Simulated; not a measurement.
# CF+ (triplet): one geometry, many settings at distance C1–F2 = 1.884 Å, part 2 of 2

Gaussian basis; the settings change from run to run.

### 6 CCSD(T) on UHF/6-31G

File in.yaml:

```yaml
crystal:
  periodic: [false, false, false]
  atoms:
    - {symbol: C, position_ang: [0.000000, 0.000000, 0.000000]}
    - {symbol: F, position_ang: [0.000000, 0.000000, 1.884000]}
basis:
  gaussian: {orbitals: 6-31G}
total_charge: 1
magnetization: {spin_polarized: true, initial_magnetization: 2}
correlation: {method: ccsd_t, electrons: all}
accuracy: high
scf: {lower_state_search: full}
output: {forces: true}
```

Started as:

```
$ dft run in.yaml --threads 1 --pin off --events-out ev --progress --plain --max-ram 2393MiB
```

What it wrote:

```text
Functional definition: HF
  name "HF"
  cite "Fock, Z. Phys. 61, 126 (1930) doi:10.1007/BF01340294"
  parent pbe
  exchange = exact_x
  correlation = 0
346 factors; integrals over basis functions are off by at most 3.9e-9 eV
mean field evaluation 1: about -3704.4772 eV, gradient 4.7e1 eV
mean field evaluation 2: about -3704.4900 eV, gradient 4.7e1 eV
mean field evaluation 4: about -3715.2769 eV, gradient 1.1e1 eV
mean field evaluation 8: about -3717.8773 eV, gradient 2.8e-1 eV
mean field evaluation 16: about -3717.8829 eV, gradient 7.0e-9 eV
mean field evaluation 32: about -3718.3781 eV, gradient 2.2e-3 eV
mean field evaluation 64: about -3717.8829 eV, gradient 2.3e-3 eV
mean field evaluation 96: about -3718.3781 eV, gradient 3.7e-6 eV
mean field evaluation 128: about -3718.3651 eV, gradient 3.0e-1 eV
mean field evaluation 160: about -3718.2568 eV, gradient 1.3e0 eV
mean field evaluation 192: about -3714.0633 eV, gradient 2.7e0 eV
mean field evaluation 224: about -3703.0272 eV, gradient 2.1e1 eV
mean field evaluation 256: about -3713.9629 eV, gradient 2.4e-1 eV
mean field evaluation 288: about -3718.3117 eV, gradient 9.5e-4 eV
mean field evaluation 320: about -3717.8718 eV, gradient 1.6e-1 eV
mean field evaluation 352: about -3717.0036 eV, gradient 5.3e-8 eV
mean field evaluation 384: about -3718.3805 eV, gradient 1.6e-1 eV
mean field evaluation 416: about -3717.0033 eV, gradient 1.5e-1 eV
mean field evaluation 448: about -3718.3551 eV, gradient 1.2e0 eV
mean field evaluation 480: about -3718.3117 eV, gradient 2.8e-2 eV
mean field evaluation 512: about -3717.0036 eV, gradient 3.0e-2 eV
mean field evaluation 544: about -3713.7509 eV, gradient 2.9e0 eV
mean field evaluation 576: about -3714.1265 eV, gradient 2.8e-3 eV
mean field evaluation 608: about -3712.1931 eV, gradient 1.2e0 eV
mean field evaluation 640: about -3711.5713 eV, gradient 2.7e-1 eV
mean field evaluation 672: about -3711.5121 eV, gradient 2.6e0 eV
mean field evaluation 704: about -3710.6025 eV, gradient 9.2e-3 eV
mean field evaluation 736: about -3718.3114 eV, gradient 7.1e-2 eV
mean field evaluation 768: about -3718.3781 eV, gradient 1.2e-2 eV
mean field evaluation 800: about -3709.5869 eV, gradient 1.2e1 eV
mean field evaluation 832: about -3707.7997 eV, gradient 2.5e0 eV
mean field evaluation 864: about -3707.8244 eV, gradient 1.5e0 eV
mean field evaluation 896: about -3708.5785 eV, gradient 1.0e1 eV
mean field evaluation 928: about -3718.3117 eV, gradient 7.6e-4 eV
mean field evaluation 960: about -3717.0036 eV, gradient 2.2e-4 eV
mean field evaluation 992: about -3712.2561 eV, gradient 2.8e-1 eV
mean field evaluation 1024: about -3709.6534 eV, gradient 8.6e0 eV
mean field evaluation 1056: about -3718.3781 eV, gradient 8.3e-4 eV
mean field evaluation 1088: about -3710.6393 eV, gradient 1.0e0 eV
mean field evaluation 1120: about -3712.2590 eV, gradient 8.9e-3 eV
mean field evaluation 1152: about -3716.7319 eV, gradient 5.9e-1 eV
mean field evaluation 1184: about -3715.6126 eV, gradient 1.6e-1 eV
mean field -3718.37812065 eV, -136.6478755266 hartree, gradient 2.6e-8 eV, S^2 2.013876; 29 other end points of the search recorded, 0 dependent functions left out
determinant -3718.37812065 eV, -136.6478755266 hartree, with singles and doubles -3722.25430291 eV, -136.7903225975 hartree
determinant -3718.31169411 eV, -136.6454343962 hartree, with singles and doubles -3722.18271419 eV, -136.7876917604 hartree
determinant -3717.88294481 eV, -136.6296781502 hartree, with singles and doubles -3721.79487164 eV, -136.7734388096 hartree
determinant -3717.00361285 eV, -136.5973632967 hartree, with singles and doubles -3720.85891967 eV, -136.7390432092 hartree
determinant -3716.73691833 eV, -136.5875624540 hartree, with singles and doubles -3720.56893133 eV, -136.7283863343 hartree
determinant -3715.63198342 eV, -136.5469568449 hartree, with singles and doubles -3718.67100625 eV, -136.6586388739 hartree
determinant -3718.37812065 eV, -136.6478755266 hartree, with singles and doubles -3722.26173637 eV, -136.7905957720 hartree
determinant -3718.31169411 eV, -136.6454343962 hartree, with singles and doubles -3722.18738302 eV, -136.7878633369 hartree
determinant -3717.88294481 eV, -136.6296781502 hartree, with singles and doubles -3721.82807103 eV, -136.7746588646 hartree
reference -3718.37812065 eV, -136.6478755266 hartree; 8, 6 occupied and 10, 12 virtual orbitals, 346 factors
second order -3.15780647 eV of doubles, -0.00000000 eV of singles
cycle   1  -3.88361099 eV  change    4.7e-6 eV  update   6.6e-6
cycle   2  -3.88360989 eV  change    1.1e-6 eV  update   5.7e-6
cycle   3  -3.88360189 eV  change    8.0e-6 eV  update   4.9e-6
cycle   4  -3.88360367 eV  change   -1.8e-6 eV  update   2.6e-6
cycle   5  -3.88360362 eV  change    4.1e-8 eV  update   1.8e-6
cycle   6  -3.88360136 eV  change    2.3e-6 eV  update   1.2e-6
cycle   7  -3.88360065 eV  change    7.1e-7 eV  update   8.8e-7
cycle   8  -3.88359977 eV  change    8.8e-7 eV  update   7.7e-7
cycle   9  -3.88360040 eV  change   -6.3e-7 eV  update   5.8e-7
cycle  10  -3.88360079 eV  change   -4.0e-7 eV  update   4.1e-7
cycle  11  -3.88360116 eV  change   -3.6e-7 eV  update   2.8e-7
cycle  12  -3.88360086 eV  change    3.0e-7 eV  update   1.9e-7
cycle  13  -3.88360047 eV  change    3.9e-7 eV  update   1.3e-7
cycle  14  -3.88360044 eV  change    3.1e-8 eV  update   6.6e-8
cycle  15  -3.88360052 eV  change   -8.0e-8 eV  update   4.7e-8
cycle  16  -3.88360052 eV  change   -6.9e-9 eV  update   3.1e-8
cycle  17  -3.88360051 eV  change    1.1e-8 eV  update   1.0e-7
cycle  18  -3.88360052 eV  change   -7.7e-9 eV  update   4.1e-8
cycle  19  -3.88360048 eV  change    4.2e-8 eV  update   1.7e-8
cycle  20  -3.88360046 eV  change    1.4e-8 eV  update   7.8e-9
cycle  21  -3.88360046 eV  change    3.7e-9 eV  update   4.3e-9
cycle  22  -3.88360046 eV  change   -1.0e-9 eV  update   2.6e-9
cycle  23  -3.88360046 eV  change  -4.2e-10 eV  update   1.5e-9
cycle  24  -3.88360046 eV  change   7.5e-10 eV  update  9.6e-10
cycle  25  -3.88360046 eV  change   6.2e-10 eV  update  6.6e-10
perturbative correction -0.06567996 eV, -0.0024136940 hartree
the calculation of the forces begins
Total energy: -3722.32740107 eV, -136.7930089051 hartree
Atom 0 at     0.000000     0.000000     0.000000 Å, force    -0.000000     0.000000    -0.814678 eV/Å
Atom 1 at     0.000000     0.000000     1.884000 Å, force     0.000000    -0.000000     0.814678 eV/Å
Dipole moment:    -0.000000     0.000000    -0.719846 e Å
```

Wall time 2.7 s (1 thread of Arm Neoverse V1, shared host).

From the report: ⟨S²⟩ of the determinant 2.014 (pure triplet: 2.00); correlation -3.9493 eV; T1 0.015; largest double amplitude 0.09.

### 7 MRCISD+Q(relaxed)(2,6)/6-31G

File in.yaml:

```yaml
crystal:
  periodic: [false, false, false]
  atoms:
    - {symbol: C, position_ang: [0.000000, 0.000000, 0.000000]}
    - {symbol: F, position_ang: [0.000000, 0.000000, 1.884000]}
basis:
  gaussian: {orbitals: 6-31G}
total_charge: 1
magnetization: {spin_polarized: false, initial_magnetization: 2}
correlation: {method: fic_mrcisd_q_relaxed, electrons: outside_noble_gas, active_space: {window: {electrons: 2, orbitals: 6}}}
```

Same command.

What it wrote:

```text
Functional definition: HF
  name "HF"
  cite "Fock, Z. Phys. 61, 126 (1930) doi:10.1007/BF01340294"
  parent pbe
  exchange = exact_x
  correlation = 0
202 factors; integrals over basis functions are off by at most 2.0e-4 eV
mean field evaluation 1: about -3702.2810 eV, gradient 6.4e1 eV
mean field evaluation 2: about -3702.2899 eV, gradient 6.4e1 eV
mean field evaluation 4: about -3715.2806 eV, gradient 1.1e1 eV
mean field evaluation 8: about -3717.7520 eV, gradient 2.9e-1 eV
mean field evaluation 16: about -3717.7541 eV, gradient 2.1e-6 eV
mean field evaluation 32: about -3718.3320 eV, gradient 7.7e-4 eV
mean field evaluation 64: about -3712.0847 eV, gradient 2.6e1 eV
mean field evaluation 96: about -3718.2593 eV, gradient 2.9e0 eV
mean field evaluation 128: about -3718.2635 eV, gradient 2.0e-2 eV
mean field evaluation 160: about -3718.2473 eV, gradient 1.4e0 eV
mean field evaluation 192: about -3716.9176 eV, gradient 1.9e-2 eV
mean field evaluation 224: about -3717.7535 eV, gradient 2.4e-1 eV
mean field -3718.33200757 eV, -136.6461809022 hartree, gradient 4.8e-6 eV, S^2 2.000000; 19 other end points of the search recorded, 0 dependent functions left out
reference -3718.33200757 eV, -136.6461809022 hartree; 8, 6 occupied and 10, 12 virtual orbitals, 202 factors
state -3718.33233309 eV, -136.6461928650 hartree
contracted CI cycle   1: correlation 0.00000000 eV, 0.0000000000 hartree, residual 1.82e1 eV
contracted CI cycle   2: correlation -3.27811268 eV, -0.1204684191 hartree, residual 4.27e0 eV
contracted CI cycle   3: correlation -3.62522990 eV, -0.1332247417 hartree, residual 1.92e0 eV
contracted CI cycle   4: correlation -3.68574792 eV, -0.1354487377 hartree, residual 8.14e-1 eV
contracted CI cycle   5: correlation -3.69829906 eV, -0.1359099837 hartree, residual 3.55e-1 eV
contracted CI cycle   6: correlation -3.70082710 eV, -0.1360028875 hartree, residual 1.62e-1 eV
contracted CI cycle   7: correlation -3.70139368 eV, -0.1360237089 hartree, residual 7.91e-2 eV
contracted CI cycle   8: correlation -3.70157139 eV, -0.1360302396 hartree, residual 6.03e-2 eV
contracted CI cycle   9: correlation -3.70168077 eV, -0.1360342591 hartree, residual 4.41e-2 eV
contracted CI cycle  10: correlation -3.70172282 eV, -0.1360358044 hartree, residual 2.13e-2 eV
contracted CI cycle  11: correlation -3.70173509 eV, -0.1360362553 hartree, residual 1.36e-2 eV
contracted CI cycle  12: correlation -3.70173925 eV, -0.1360364084 hartree, residual 6.76e-3 eV
contracted CI cycle  13: correlation -3.70174028 eV, -0.1360364463 hartree, residual 3.58e-3 eV
contracted CI cycle  14: correlation -3.70174062 eV, -0.1360364587 hartree, residual 2.15e-3 eV
contracted CI cycle  15: correlation -3.70174072 eV, -0.1360364622 hartree, residual 9.80e-4 eV
state -3718.33233309 eV, -136.6461928650 hartree; corrected -3722.30126991 eV, -136.7920486029 hartree
WARN: 4 active orbitals are nearly empty or full. The corrections depend on them more than the energy does, and are more stable in an active space without them
Total energy: -3722.30126991 eV, -136.7920486029 hartree
```

Run time: 4.8 s. Hardware: 1 thread of Arm Neoverse V1, shared host.

From the report: 20 determinants; active occupations 1.00, 1.00, 0.00, 0.00, 0.00, 0.00. The report marks this result as in doubt.

### 8 The runs in one table

Where basis and cores are those of an earlier FCI/6-31G run (-3722.3506 eV), and the records show the same count of frozen orbitals and kind of state, the miss against it is given; a blank cell means that this couldn't be shown. † marks a result that the program doubts.

```csv
level,correlated,functions,energy (eV),from FCI (meV),time
"MRCISD+Q(8,5)/6-31G (mean of several states, beside a point charge)",outside noble gas,18,-3720.3354,,0.81 s
MP2 on UHF/6-31G (relativity set),outside noble gas,18,-3724.0816,,0.39 s
BCCD on UHF/cc-pVDZ,all,28,-3725.3476,,8 s
BCCD(T)/6-31++G** (on PBE orbitals),valence,38,-3724.7590,,14 s
CCSD(T) on UHF/6-31G,all,18,-3722.3274,,2.7 s
"MRCISD+Q(relaxed)(2,6)/6-31G †",outside noble gas,18,-3722.3013,49.3,4.8 s
```

### 9 Summary of results

This closing draws on all 2 parts.

| quantity | value |
| --- | --- |
| runs | 6 |
| quickest | MP2 on UHF/6-31G (relativity set), 0.39 s |
| slowest | BCCD(T)/6-31++G** (on PBE orbitals), 14 s |

In words: Total energies in different bases, with other cores or another treatment of relativity can't be set against each other. BCCD(T)/6-31++G** (on PBE orbitals) took 35 times as long as MP2 on UHF/6-31G (relativity set); the jobs differ in more than the method.
